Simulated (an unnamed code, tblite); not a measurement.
**The cluster C5+: which isomer is lowest**

Which shape does the cluster C5+ prefer? Candidates from a tight-binding search are relaxed and compared.

Program: unnamed code, Gaussian basis. Level of theory: relaxed with PBE-D4/def2-SVP, doublet. These are calculated values, not measurements.

### 1 The system as given

5 atoms, charge 1, spin multiplicity 2.

Atoms are counted from 1 here; the program's logs count them from 0.

Bond lengths: C1–C3 1.295 Å, C1–C4 1.295 Å, C2–C3 1.256 Å, C4–C5 1.256 Å. Angles: C3–C1–C4 179.8°, C1–C3–C2 179.9°, C1–C4–C5 180.0°.

As a file:

```xyz
5

C    -0.0011    0.0008    0.0023
C    -0.6937   -2.3999    0.5161
C    -0.3521   -1.2180    0.2627
C     0.3523    1.2181   -0.2625
C     0.6946    2.3990   -0.5186
```

The ion is computed in the gas phase, without counter-ions or solvent.

A search from random starts with GFN1-xTB found 5 distinct shapes; 3 go on here. The structure above is candidate A, which lies 0.00 eV above the lowest at that level; B lies 1.65 eV above the lowest at that level; C lies 2.66 eV above the lowest at that level.

### 2 Relaxing candidate A

in.yaml reads:

```yaml
crystal:
  periodic: [false, false, false]
  atoms:
    - {symbol: C, position_ang: [-0.001150, 0.000840, 0.002290]}
    - {symbol: C, position_ang: [-0.693660, -2.399900, 0.516100]}
    - {symbol: C, position_ang: [-0.352090, -1.218030, 0.262740]}
    - {symbol: C, position_ang: [0.352250, 1.218060, -0.262520]}
    - {symbol: C, position_ang: [0.694650, 2.399030, -0.518610]}
basis:
  gaussian: {orbitals: def2-SVP}
total_charge: 1
magnetization: {spin_polarized: true, initial_magnetization: 1}
hamiltonian: {xc: pbe, dispersion: d4}
scf: {omitted_lower_state_checks: [starts]}
output: {orbitals: {seedname: orbitals}}
relax: {f_tol: 0.02, max_steps: 100}
```

The run is started by

```
$ dft run in.yaml --threads 4 --pin off --events-out ev --progress --plain --max-ram 3916MiB
```

The program printed, shortened:

```text
Functional definition: PBE
  name "PBE"
  cite "Perdew, Burke & Ernzerhof, Phys. Rev. Lett. 77, 3865 (1996) doi:10.1103/PhysRevLett.77.3865"
  parent pbe
[...]
790 factors; their error is unknown
[...]
mean field -5154.50005602 eV, -189.4243832133 hartree, gradient 3.9e-6 eV, S^2 0.758332; 0 other end points of the search recorded, 0 dependent functions left out
[...]
reference -5154.50008042 eV, -189.4243841098 hartree; 15, 14 occupied and 55, 56 virtual orbitals, 790 factors
relax step   1: F+E_penalty+E_count = -5154.58868375 eV  Δ(F+E_penalty+E_count) = +0.000e0 eV  max|allowed force component| = 2.174e0 eV/Å  Δτ_max = 0.0000 Å  (71 SCF iters, accepted)
[...]
relax step   2: F+E_penalty+E_count = -5154.65642018 eV  Δ(F+E_penalty+E_count) = -6.774e-2 eV  max|allowed force component| = 2.800e-1 eV/Å  Δτ_max = 0.0310 Å  (77 SCF iters, accepted)
[...]
relax step   3: F+E_penalty+E_count = -5154.65766199 eV  Δ(F+E_penalty+E_count) = -1.242e-3 eV  max|allowed force component| = 1.628e-2 eV/Å  Δτ_max = 0.0045 Å  (73 SCF iters, accepted)
[...]
790 factors; their error is unknown
mean field -5154.56974843 eV, -189.4269443620 hartree, gradient 6.3e-6 eV, S^2 0.759008; 0 other end points of the search recorded, 0 dependent functions left out
[...]
reference -5154.56977293 eV, -189.4269452623 hartree; 15, 14 occupied and 55, 56 virtual orbitals, 790 factors
Total energy: -5154.65768649 eV, -189.4301760259 hartree
Atom 0 at    -0.000695     0.000480     0.001307 Å, force     0.003799    -0.002583    -0.006771 eV/Å
Atom 1 at    -0.703615    -2.433072     0.523983 Å, force    -0.004605    -0.014642     0.003981 eV/Å
Atom 2 at    -0.353789    -1.224135     0.263856 Å, force     0.002552     0.016275    -0.000677 eV/Å
Atom 3 at     0.354096     1.224037    -0.264010 Å, force    -0.005282    -0.014310     0.005946 eV/Å
Atom 4 at     0.704003     2.432690    -0.525136 Å, force     0.003537     0.015259    -0.002480 eV/Å
Dipole moment:     0.000319     0.000145    -0.000294 e Å
Checks for a lower state left out: starts
```

Wall time 3.3 s (4 threads of Arm Neoverse V2, shared host).

The steps of the relaxation:

```tsv
step	energy from step 1 (eV)	largest force component (eV/Å)
1	0.0000	2.1736
2	-0.0677	0.2800
3	-0.0690	0.0163
```

Distances of close pairs at the start and the end, largest changes first:

```tsv
bond	before (Å)	after (Å)	change (Å)
C4–C5	1.256	1.285	+0.029
C2–C3	1.256	1.285	+0.029
C1–C4	1.295	1.301	+0.006
C1–C3	1.295	1.301	+0.006
```

### 3 Relaxing candidate B

in.yaml reads:

```yaml
crystal:
  periodic: [false, false, false]
  atoms:
    - {symbol: C, position_ang: [0.415120, -1.244040, -0.117920]}
    - {symbol: C, position_ang: [0.184160, 1.088330, -0.381940]}
    - {symbol: C, position_ang: [0.939630, 0.016320, 0.015290]}
    - {symbol: C, position_ang: [-0.762600, -0.544370, -0.061520]}
    - {symbol: C, position_ang: [-0.776310, 0.683760, 0.546090]}
basis:
  gaussian: {orbitals: def2-SVP}
total_charge: 1
magnetization: {spin_polarized: true, initial_magnetization: 1}
hamiltonian: {xc: pbe, dispersion: d4}
scf: {omitted_lower_state_checks: [starts]}
output: {orbitals: {seedname: orbitals}}
relax: {f_tol: 0.02, max_steps: 100}
```

The command is unchanged.

The program printed, shortened:

```text
Functional definition: PBE
  name "PBE"
  cite "Perdew, Burke & Ernzerhof, Phys. Rev. Lett. 77, 3865 (1996) doi:10.1103/PhysRevLett.77.3865"
  parent pbe
[...]
790 factors; their error is unknown
[...]
mean field -5152.36225006 eV, -189.3458202930 hartree, gradient 4.1e-5 eV, S^2 0.787000; 0 other end points of the search recorded, 0 dependent functions left out
[...]
reference -5152.36227196 eV, -189.3458210981 hartree; 15, 14 occupied and 55, 56 virtual orbitals, 790 factors
relax step   1: F+E_penalty+E_count = -5152.45721012 eV  Δ(F+E_penalty+E_count) = +0.000e0 eV  max|allowed force component| = 2.344e0 eV/Å  Δτ_max = 0.0000 Å  (40 SCF iters, accepted)
[...]
relax step   7: F+E_penalty+E_count = -5152.83549972 eV  Δ(F+E_penalty+E_count) = -1.110e-3 eV  max|allowed force component| = 1.583e-2 eV/Å  Δτ_max = 0.0058 Å  (46 SCF iters, accepted)
[...]
790 factors; their error is unknown
mean field -5152.89891266 eV, -189.3655422799 hartree, gradient 2.0e-5 eV, S^2 0.978305; 0 other end points of the search recorded, 0 dependent functions left out
[...]
reference -5152.89893502 eV, -189.3655431018 hartree; 15, 14 occupied and 55, 56 virtual orbitals, 790 factors
Total energy: -5152.99583407 eV, -189.3691040761 hartree
Atom 0 at     0.416028    -1.321032    -0.256403 Å, force     0.002305    -0.001303    -0.000585 eV/Å
Atom 1 at     0.110055     1.025018    -0.272111 Å, force     0.001726    -0.001682    -0.000398 eV/Å
Atom 2 at     1.057064    -0.141587    -0.018405 Å, force    -0.000455     0.001059    -0.000286 eV/Å
Atom 3 at    -0.559023    -0.420907     0.114579 Å, force    -0.001708    -0.001106    -0.000362 eV/Å
Atom 4 at    -1.024124     0.858507     0.432341 Å, force    -0.001868     0.003033     0.001630 eV/Å
Dipole moment:     0.009055     0.060809    -0.018247 e Å
Checks for a lower state left out: starts
```

Run time: 17 s. Hardware: 4 threads of Arm Neoverse V2, shared host.

The steps of the relaxation: (the energy doesn't fall at every step)

```tsv
step	energy from step 1 (eV)	largest force component (eV/Å)
1	0.0000	2.3436
2	-0.1719	1.0897
3	-0.2918	1.0588
4	-0.2715	1.0241
5	-0.3662	0.4277
6	-0.3772	0.1301
7	-0.3783	0.0158
8	-0.3783	0.0345
9	-0.3783	0.0103
10	-0.3783	0.0064
11	-0.3783	0.0040
12	-0.3783	0.0127
13	-0.3385	2.3628
14	-0.3839	1.2950
15	-0.4026	1.6481
16	-0.3971	1.9595
17	-0.5261	0.2521
18	-0.5357	0.2197
19	-0.5333	0.2840
20	-0.5375	0.1516
21	-0.5385	0.0401
22	-0.5386	0.0176
23	-0.5386	0.0068
24	-0.5386	0.0030
```

The force was under the threshold of 0.02 eV/Å already at step 7, but the program went on to step 24.

Distances of close pairs at the start and the end, largest changes first:

```tsv
bond	before (Å)	after (Å)	change (Å)
C2–C4	1.914	1.639	-0.275
C2–C3	1.370	1.524	+0.154
C3–C4	1.794	1.645	-0.148
C2–C5	1.395	1.345	-0.050
C4–C5	1.370	1.398	+0.028
C1–C3	1.372	1.363	-0.008
C1–C4	1.371	1.378	+0.007
```

### 4 Relaxing candidate C

in.yaml reads:

```yaml
crystal:
  periodic: [false, false, false]
  atoms:
    - {symbol: C, position_ang: [-0.325240, 0.334680, -1.011270]}
    - {symbol: C, position_ang: [-0.206220, -1.053390, 0.293220]}
    - {symbol: C, position_ang: [0.277280, 1.262350, 1.322750]}
    - {symbol: C, position_ang: [0.112870, 0.386450, 0.398510]}
    - {symbol: C, position_ang: [0.141300, -0.930090, -1.003210]}
basis:
  gaussian: {orbitals: def2-SVP}
total_charge: 1
magnetization: {spin_polarized: true, initial_magnetization: 1}
hamiltonian: {xc: pbe, dispersion: d4}
scf: {omitted_lower_state_checks: [starts]}
output: {orbitals: {seedname: orbitals}}
relax: {f_tol: 0.02, max_steps: 100}
```

Launched as before.

The program printed, shortened:

```text
Functional definition: PBE
  name "PBE"
  cite "Perdew, Burke & Ernzerhof, Phys. Rev. Lett. 77, 3865 (1996) doi:10.1103/PhysRevLett.77.3865"
  parent pbe
[...]
790 factors; their error is unknown
[...]
mean field -5151.32319606 eV, -189.3076357628 hartree, gradient 6.4e-6 eV, S^2 0.896076; 0 other end points of the search recorded, 0 dependent functions left out
[...]
reference -5151.32321854 eV, -189.3076365889 hartree; 15, 14 occupied and 55, 56 virtual orbitals, 790 factors
relax step   1: F+E_penalty+E_count = -5151.41998898 eV  Δ(F+E_penalty+E_count) = +0.000e0 eV  max|allowed force component| = 3.414e0 eV/Å  Δτ_max = 0.0000 Å  (93 SCF iters, accepted)
[...]
relax step   6: F+E_penalty+E_count = -5151.69869378 eV  Δ(F+E_penalty+E_count) = -5.806e-4 eV  max|allowed force component| = 5.114e-2 eV/Å  Δτ_max = 0.0070 Å  (73 SCF iters, accepted)
[...]
790 factors; their error is unknown
mean field -5151.60216442 eV, -189.3178876610 hartree, gradient 6.2e-6 eV, S^2 0.975714; 0 other end points of the search recorded, 0 dependent functions left out
[...]
reference -5151.60218701 eV, -189.3178884914 hartree; 15, 14 occupied and 55, 56 virtual orbitals, 790 factors
Total energy: -5151.69894183 eV, -189.3214441652 hartree
Atom 0 at    -0.357988     0.309129    -1.007596 Å, force     0.005000    -0.009004    -0.000317 eV/Å
Atom 1 at    -0.241892    -1.052159     0.270067 Å, force     0.004194     0.000706    -0.009843 eV/Å
Atom 2 at     0.319668     1.322377     1.380720 Å, force    -0.002604    -0.015284    -0.016650 eV/Å
Atom 3 at     0.085019     0.385872     0.403175 Å, force     0.000757     0.015395     0.017347 eV/Å
Atom 4 at     0.195183    -0.965219    -1.046366 Å, force    -0.007348     0.008187     0.009463 eV/Å
Dipole moment:     0.052323    -0.117111    -0.129714 e Å
Checks for a lower state left out: starts
```

Wall time 11 s (4 threads of Arm Neoverse V2, shared host).

Step by step:

```tsv
step	energy from step 1 (eV)	largest force component (eV/Å)
1	0.0000	3.4138
2	-0.2324	0.9978
3	-0.2727	0.2143
4	-0.2755	0.1837
5	-0.2781	0.0890
6	-0.2787	0.0511
7	-0.2789	0.0173
```

Distances of close pairs at the start and the end, largest changes first:

```tsv
bond	before (Å)	after (Å)	change (Å)
C3–C4	1.284	1.374	+0.090
C2–C5	1.348	1.390	+0.042
C1–C5	1.348	1.390	+0.042
C1–C4	1.477	1.481	+0.003
C2–C4	1.479	1.481	+0.002
```

### 5 The relaxed candidates

```tsv
candidate	point group	bonds (count, mean Å)	energy above the lowest (eV)
A	Dinfh	C–C 4, 1.29	0.000
B	C2	C–C 7, 1.47	1.662
C	Cs	C–C 5, 1.42	2.959
```

### 6 Candidate B, GFN1-xTB

Tight binding, by tblite at 300 K electronic temperature and without a spin-polarisation term:

```python
tblite.interface.Calculator('GFN1-xTB', numbers, positions, charge=1, uhf=1).singlepoint()
```

Energy -259.9899 eV.

### 7 Candidate B, GFN2-xTB

Tight binding, by tblite at 300 K electronic temperature and without a spin-polarisation term:

```python
tblite.interface.Calculator('GFN2-xTB', numbers, positions, charge=1, uhf=1).singlepoint()
```

Energy -262.2593 eV.

### 8 Candidate B, PBE0-D4/def2-TZVP

start.molden holds the orbitals of an earlier run on this state, given as this run's starting guess.

in.yaml reads:

```yaml
crystal:
  periodic: [false, false, false]
  atoms:
    - {symbol: C, position_ang: [0.416028, -1.321032, -0.256403]}
    - {symbol: C, position_ang: [0.110055, 1.025018, -0.272111]}
    - {symbol: C, position_ang: [1.057064, -0.141587, -0.018405]}
    - {symbol: C, position_ang: [-0.559023, -0.420907, 0.114579]}
    - {symbol: C, position_ang: [-1.024124, 0.858507, 0.432341]}
basis:
  gaussian: {orbitals: def2-TZVP, initial_orbitals: start.molden}
total_charge: 1
magnetization: {spin_polarized: true, initial_magnetization: 1}
hamiltonian: {xc: pbe0, dispersion: d4}
scf: {omitted_lower_state_checks: [starts]}
output: {orbitals: {seedname: orbitals}}
```

Same command.

The program printed, shortened:

```text
Functional definition: PBE0
  name "PBE0"
  cite "Adamo & Barone, J. Chem. Phys. 110, 6158 (1999) doi:10.1063/1.478522"
  cite "Perdew, Burke & Ernzerhof, Phys. Rev. Lett. 77, 3865 (1996) doi:10.1103/PhysRevLett.77.3865"
  parent pbe
[...]
900 factors; their error is unknown
[...]
mean field -5158.15815020 eV, -189.5588156946 hartree, gradient 1.8e-5 eV, S^2 1.385769; 0 other end points of the search recorded, 0 dependent functions left out
reference -5158.15817875 eV, -189.5588167439 hartree; 15, 14 occupied and 140, 141 virtual orbitals, 900 factors
Total energy: -5158.23758093 eV, -189.5617347202 hartree
Checks for a lower state left out: starts
```

It took 2.5 s on 4 threads of Arm Neoverse V2, shared host.

Report: HOMO -15.42 eV, LUMO -11.73 eV (over both spins); ⟨S²⟩ 1.386 (pure: 0.75). Doubts: spin contamination.

### 9 Candidate B, PBE-D4/def2-TZVP

in.yaml, as its differences from that of step 8:

```diff
@@ -12,4 +12,4 @@
 magnetization: {spin_polarized: true, initial_magnetization: 1}
-hamiltonian: {xc: pbe0, dispersion: d4}
+hamiltonian: {xc: pbe, dispersion: d4}
 scf: {omitted_lower_state_checks: [starts]}
-output: {orbitals: {seedname: orbitals}}
+output: {forces: true, orbitals: {seedname: orbitals}}
```

Same command.

The program printed, shortened:

```text
Functional definition: PBE
  name "PBE"
  cite "Perdew, Burke & Ernzerhof, Phys. Rev. Lett. 77, 3865 (1996) doi:10.1103/PhysRevLett.77.3865"
  parent pbe
[...]
900 factors; their error is unknown
[...]
mean field -5158.57506563 eV, -189.5741370543 hartree, gradient 2.3e-5 eV, S^2 0.928185; 0 other end points of the search recorded, 0 dependent functions left out
[...]
reference -5158.57510259 eV, -189.5741384124 hartree; 15, 14 occupied and 140, 141 virtual orbitals, 900 factors
Total energy: -5158.67200164 eV, -189.5776993867 hartree
Atom 0 at     0.416028    -1.321032    -0.256403 Å, force    -0.110217     0.236539    -0.070786 eV/Å
Atom 1 at     0.110055     1.025018    -0.272111 Å, force    -0.210421     0.047933    -0.211305 eV/Å
Atom 2 at     1.057064    -0.141587    -0.018405 Å, force     0.034533    -0.175728     0.249804 eV/Å
Atom 3 at    -0.559023    -0.420907     0.114579 Å, force     0.097301     0.036261    -0.001357 eV/Å
Atom 4 at    -1.024124     0.858507     0.432341 Å, force     0.188804    -0.145006     0.033643 eV/Å
Dipole moment:     0.018305     0.060020    -0.016069 e Å
Checks for a lower state left out: starts
```

Run time: 2.4 s. Hardware: 4 threads of Arm Neoverse V2, shared host.

From the report: HOMO -14.19 eV, LUMO -12.82 eV (over both spins); ⟨S²⟩ 0.928 (pure: 0.75). Doubts: spin contamination.

### 10 Candidate B, r2SCAN-D4/def2-TZVP

in.yaml, as its differences from that of step 9:

```diff
@@ -12,4 +12,4 @@
 magnetization: {spin_polarized: true, initial_magnetization: 1}
-hamiltonian: {xc: pbe, dispersion: d4}
+hamiltonian: {xc: r2scan, dispersion: d4}
 scf: {omitted_lower_state_checks: [starts]}
-output: {forces: true, orbitals: {seedname: orbitals}}
+output: {orbitals: {seedname: orbitals}}
```

Same command.

The program printed:

```text
Functional definition: r2SCAN
  name "r2SCAN"
  cite "Furness, Kaplan, Ning, Perdew & Sun, J. Phys. Chem. Lett. 11, 8208 (2020) doi:10.1021/acs.jpclett.0c02405"
  cite "Furness, Kaplan, Ning, Perdew & Sun, J. Phys. Chem. Lett. 11, 9248 (2020) doi:10.1021/acs.jpclett.0c03077"
  parent r2scan
  parameter k0 = 0.174
  parameter k1 = 0.065
  parameter a1 = 4.9479
  exchange = r2scan_x(k0 = k0, k1 = k1, a1 = a1)
  correlation = r2scan_c
these checks for a lower state are left out or cut short: starts
900 factors; their error is unknown
mean field evaluation 1: about -5161.7637 eV, gradient 3.3e0 eV
mean field evaluation 2: about -5161.8006 eV, gradient 6.0e-2 eV
mean field evaluation 4: about -5161.7850 eV, gradient 2.0e-3 eV
mean field evaluation 8: about -5161.7850 eV, gradient 2.1e-5 eV
mean field -5161.78501969 eV, -189.6921006902 hartree, gradient 2.1e-5 eV, S^2 1.352097; 0 other end points of the search recorded, 0 dependent functions left out
reference -5161.78503145 eV, -189.6921011222 hartree; 15, 14 occupied and 140, 141 virtual orbitals, 900 factors
Total energy: -5161.80604332 eV, -189.6928732943 hartree
Checks for a lower state left out: starts
```

Run time: 3.4 s. Hardware: 4 threads of Arm Neoverse V2, shared host.

HOMO -14.49 eV, LUMO -12.52 eV (over both spins); ⟨S²⟩ 1.352 (pure: 0.75). Doubts: spin contamination.

### 11 Candidate B, BLYP-D4/def2-TZVP

in.yaml, as its differences from that of step 10:

```diff
@@ -12,3 +12,3 @@
 magnetization: {spin_polarized: true, initial_magnetization: 1}
-hamiltonian: {xc: r2scan, dispersion: d4}
+hamiltonian: {xc: {name: BLYP}, dispersion: d4}
 scf: {omitted_lower_state_checks: [starts]}
```

The command is unchanged.

The program printed:

```text
Functional definition: BLYP
  name "BLYP"
  cite "Becke, Phys. Rev. A 38, 3098 (1988) doi:10.1103/PhysRevA.38.3098"
  cite "Lee, Yang & Parr, Phys. Rev. B 37, 785 (1988) doi:10.1103/PhysRevB.37.785"
  parameter beta = 0.0042
  parameter a = 0.04918
  parameter b = 0.132
  parameter c = 0.2533
  parameter d = 0.349
  exchange = b88_x(beta = beta)
  correlation = lyp_c(a = a, b = b, c = c, d = d)
these checks for a lower state are left out or cut short: starts
900 factors; their error is unknown
mean field evaluation 1: about -5163.1643 eV, gradient 8.9e0 eV
mean field evaluation 2: about -5163.4659 eV, gradient 6.1e-1 eV
mean field evaluation 4: about -5163.5299 eV, gradient 1.1e-1 eV
mean field evaluation 8: about -5163.5258 eV, gradient 2.1e-1 eV
mean field evaluation 16: about -5163.5300 eV, gradient 3.9e-5 eV
mean field -5163.52997279 eV, -189.7562265338 hartree, gradient 2.0e-5 eV, S^2 0.871126; 0 other end points of the search recorded, 0 dependent functions left out
reference -5163.53026785 eV, -189.7562373771 hartree; 15, 14 occupied and 140, 141 virtual orbitals, 900 factors
Total energy: -5163.75628200 eV, -189.7645432437 hartree
Checks for a lower state left out: starts
```

It took 2.3 s on 4 threads of Arm Neoverse V2, shared host.

HOMO -14.03 eV, LUMO -12.73 eV (over both spins); ⟨S²⟩ 0.871 (pure: 0.75).

### 12 Candidate B, B2PLYP/def2-TZVP

in.yaml, as its differences from that of step 11:

```diff
@@ -12,4 +12,3 @@
 magnetization: {spin_polarized: true, initial_magnetization: 1}
-hamiltonian: {xc: {name: BLYP}, dispersion: d4}
+hamiltonian: {xc: {name: B2PLYP}}
 scf: {omitted_lower_state_checks: [starts]}
-output: {orbitals: {seedname: orbitals}}
```

Same command.

The program printed, shortened:

```text
Functional definition: B2PLYP
  name "B2PLYP"
  cite "Grimme, J. Chem. Phys. 124, 034108 (2006) doi:10.1063/1.2148954"
  cite "Becke, Phys. Rev. A 38, 3098 (1988) doi:10.1103/PhysRevA.38.3098"
  cite "Lee, Yang & Parr, Phys. Rev. B 37, 785 (1988) doi:10.1103/PhysRevB.37.785"
[...]
996 factors; integrals over basis functions are off by at most 8.9e-4 eV
[...]
mean field -5153.68359946 eV, -189.3943789880 hartree, gradient 2.9e-6 eV, S^2 1.598380; 0 other end points of the search recorded, 0 dependent functions left out
5 core orbitals not correlated: weight in the atoms' cores, before any rotation towards them, 1.000 or more for the frozen orbitals, at most 0.000 for the correlated occupied ones
reference -5153.68374321 eV, -189.3943842708 hartree; 10, 9 occupied and 140, 141 virtual orbitals, 996 factors
second order -23.12782824 eV of doubles, -0.00000000 eV of singles
Total energy: -5159.92825684 eV, -189.6238659138 hartree
Checks for a lower state left out: starts
```

It took 2.6 s on 4 threads of Arm Neoverse V2, shared host.

Report: ⟨S²⟩ 1.598 (pure: 0.75). Doubts: spin contamination.

### 13 Candidate B, CCSD(T)/def2-TZVPP

in.yaml, as its differences from that of step 12:

```diff
@@ -9,6 +9,7 @@
 basis:
-  gaussian: {orbitals: def2-TZVP, initial_orbitals: start.molden}
+  gaussian: {orbitals: def2-TZVPP, initial_orbitals: start.molden}
 total_charge: 1
 magnetization: {spin_polarized: true, initial_magnetization: 1}
-hamiltonian: {xc: {name: B2PLYP}}
-scf: {omitted_lower_state_checks: [starts]}
+correlation: {method: ccsd_t}
+scf: {omitted_lower_state_checks: [starts, cluster_reference]}
+output: {orbitals: {seedname: orbitals}}
```

The command is unchanged.

The program printed, shortened:

```text
Functional definition: HF
  name "HF"
  cite "Fock, Z. Phys. 61, 126 (1930) doi:10.1007/BF01340294"
  parent pbe
[...]
996 factors; integrals over basis functions are off by at most 8.9e-4 eV
[...]
mean field -5133.40224911 eV, -188.6490531098 hartree, gradient 2.0e-6 eV, S^2 2.053147; 0 other end points of the search recorded, 0 dependent functions left out
5 core orbitals not correlated: weight in the atoms' cores, before any rotation towards them, 1.000 or more for the frozen orbitals, at most 0.000 for the correlated occupied ones
reference -5133.40224911 eV, -188.6490531098 hartree; 10, 9 occupied and 140, 141 virtual orbitals, 996 factors
second order -17.13458493 eV of doubles, -0.00000000 eV of singles
cycle   1  -16.69133266 eV  change    4.4e-1 eV  update   1.5e-1
[...]
cycle  21  -17.98565239 eV  change    1.4e-5 eV  update   7.2e-6
perturbative correction -1.44406523 eV, -0.0530684182 hartree
WARN: the results are in doubt because among natural orbitals full CI differs from the method by -0.128 eV
Total energy: -5152.83196673 eV, -189.3630820624 hartree
In doubt: among natural orbitals full CI differs from the method by -0.128 eV
Checks for a lower state left out: starts, cluster_reference
```

Run time: 51 s. Hardware: 4 threads of Arm Neoverse V2, shared host; peak memory 2.7 GiB.

From the report: Hartree-Fock HOMO -17.85 eV, LUMO -6.61 eV (over both spins); ⟨S²⟩ 2.053 (pure: 0.75); T1 0.065. Doubts: state flagged by the program, large T1 diagnostic, spin contamination.

### 14 Candidate C, GFN1-xTB

Tight binding, by tblite at 300 K electronic temperature and without a spin-polarisation term:

```python
tblite.interface.Calculator('GFN1-xTB', numbers, positions, charge=1, uhf=1).singlepoint()
```

Energy -259.2086 eV.

### 15 Candidate C, GFN2-xTB

Tight binding, by tblite at 300 K electronic temperature and without a spin-polarisation term:

```python
tblite.interface.Calculator('GFN2-xTB', numbers, positions, charge=1, uhf=1).singlepoint()
```

Energy -261.5609 eV.

[end of part 1 of 2]
